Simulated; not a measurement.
fcc Cu, treated with LDA (plane waves, PAW).

Run with plane-wave cutoff 520 eV, 30×30×30 k mesh, Fermi–Dirac smearing of a width set by the program, no spin polarisation, scalar-relativistic PAW data made under PBE.

Computed at the level's own relaxed cell.

```
CELL_PARAMETERS angstrom
      0.00000     1.75902     1.75902
      1.75902     0.00000     1.75902
      1.75902     1.75902     0.00000
ATOMIC_POSITIONS crystal
  Cu 0.00000 0.00000 0.00000
```

Task: Give the elastic tensor (Voigt notation, GPa, ions relaxed, in the Cartesian axes of the cell as printed).

Result: 
```
  235.1   165.9   165.9     0.0     0.0     0.0
  165.9   235.1   165.9     0.0     0.0     0.0
  165.9   165.9   235.1     0.0     0.0     0.0
    0.0     0.0     0.0   102.4     0.0     0.0
    0.0     0.0     0.0     0.0   102.4     0.0
    0.0     0.0     0.0     0.0     0.0   102.4
```

Measured, for comparison: elastic constant C11 176 GPa, elastic constant C12 125 GPa, elastic constant C44 81.8 GPa (0 K, extrapolated to 0 K; zero-point effects included; as tabulated in Malica and Corso (2021), arXiv:2109.00459). Computed (rounded) less measured: elastic constant C11 +34 %, elastic constant C12 +33 %, elastic constant C44 +25 %.
